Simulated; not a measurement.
RuO2 (rutile): measured values beside static-lattice DFT from the program (plane waves, PAW), each functional on its own relaxed cell.

Basis and source of the measured values:
- a, c: room temperature; as given in Zenji Hiroi, Progress in Solid State Chemistry (2015), arXiv:1503.02262
- B₀: room temperature; as given in YANLING LI, ZHI ZENG, International Journal of Modern Physics C (2008), arXiv:0807.3251
- ΔH_f: room temperature; 298 K; as given in arXiv:1811.08952

| quantity | measured | PBE |
|---|---|---|
| a (Å) | 4.497 | 4.523 |
| c (Å) | 3.105 | 3.120 |
| B₀ (GPa) | 270 | 250 |
| ΔH_f (eV/atom) | -1.05 | -1.00 |

Where the basis is not the static lattice, differences also hold thermal and zero-point effects, which the calculations leave out.

The cell was relaxed under the symmetry of its start. Rows with no word on spin ran without spin polarisation. Spin–orbit coupling is left out wherever it is not named.

Potentials: the earlier of the program's two PAW sets.

The program is a plane-wave DFT code.

Formation energies count from the lowest solids of the elements computed at the same level, not from gases.
